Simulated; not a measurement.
# SiC+ (doublet): trial inputs and their diagnosis

2 inputs are run for SiC+ (doublet) as typed; the log has to tell whether the result can be used and what must change.

Method: the settings change from run to run; program: unnamed code, Gaussian basis.

6 further runs of the same task are left out: 1 that didn't finish, 5 set aside as unsound or not needed.

### Step 1. The system

The geometry is a PBE0/def2-TZVP stationary point (not a proven minimum).

2 atoms, charge 1, spin multiplicity 2.

Atoms are counted from 1 here; the program's logs count them from 0.

Bond lengths: Si1–C2 1.837 Å.

Coordinates:

```xyz
2

Si    0.0000    0.0000    0.0000
C     0.0000    0.0000    1.8365
```

### Step 2. Try 1

in.yaml

```yaml
crystal:
  periodic: [false, false, false]
  atoms:
    - {symbol: Si, position_ang: [0.000000, 0.000000, 0.000000]}
    - {symbol: C, position_ang: [0.000000, 0.000000, 1.836500]}
basis:
  gaussian: {orbitals: aug-cc-pVDZ}
total_charge: 1
correlation: {method: sc_nevpt2, electrons: outside_noble_gas, active_space: {window: {electrons: 3, orbitals: 3}}}
magnetization: {spin_polarized: true, initial_magnetization: 1}
```

Launch:

```sh
$ dft run in.yaml --threads 1 --pin off --events-out ev --progress --plain --max-ram 2393MiB
```

Output:

```text
Error: invalid value for `correlation.active_space`: it starts from restricted Hartree–Fock orbitals; set hamiltonian.xc: hf without magnetization.spin_polarized
```

It took 0.03 s on 1 thread of Arm Neoverse V2, shared host.

What is wrong: The run was refused. An active space is asked on unrestricted orbitals. To mend it, drop spin_polarized: true.

### Step 3. Try 2

in.yaml

```yaml
crystal:
  periodic: [false, false, false]
  atoms:
    - {symbol: Si, position_ang: [0.000000, 0.000000, 0.000000]}
    - {symbol: C, position_ang: [0.000000, 0.000000, 1.836500]}
basis:
  gaussian: {orbitals: cc-pVDZ}
total_charge: 1
magnetization: {spin_polarized: true, initial_magnetization: 9}
correlation: {method: mp2, electrons: valence}
output: {forces: true}
```

Launched as before.

Output, cut to the lines that bear on the results:

```text
Functional definition: HF
  name "HF"
  cite "Fock, Z. Phys. 61, 126 (1930) doi:10.1007/BF01340294"
  parent pbe
[...]
318 factors; integrals over basis functions are off by at most 8.6e-4 eV
[...]
mean field -8762.85479770 eV, -322.0289741390 hartree, gradient 4.2e-6 eV, S^2 24.750033; 8 other end points of the search recorded, 0 dependent functions left out
reference -8762.85479770 eV, -322.0289741390 hartree; 14, 5 occupied and 18, 27 virtual orbitals, 318 factors
second order -1.11900410 eV of doubles, -0.00000000 eV of singles
[...]
Total energy: -8763.97380180 eV, -322.0700967812 hartree
Atom 0 at     0.000000     0.000000     0.000000 Å, force     0.000000     0.000000   -16.431897 eV/Å
Atom 1 at     0.000000     0.000000     1.836500 Å, force    -0.000000    -0.000000    16.431897 eV/Å
Dipole moment:    -0.000000     0.000000     0.071530 e Å
```

It took 0.36 s on 1 thread of Arm Neoverse V2, shared host.

Diagnosis: The run converged, which proves nothing about the input. Far too many unpaired electrons are asked for. Its energy belongs to the state of multiplicity 10, not to the doublet that was meant. Cure: set initial_magnetization to that of the wanted state.

### Step 4. How the runs ended

```
try                    level      ended                                              cause    time
  1  NEVPT2(3,3)/aug-cc-pVDZ    refused  an active space is asked on unrestricted orbitals  0.03 s
  2       MP2 on UHF/cc-pVDZ  converged      far too many unpaired electrons are asked for  0.36 s
```

1 refused, 1 converged. The input that converges on a wrong geometry or spin is the dangerous one: no error points at it, so geometry and ⟨S²⟩ have to be checked.
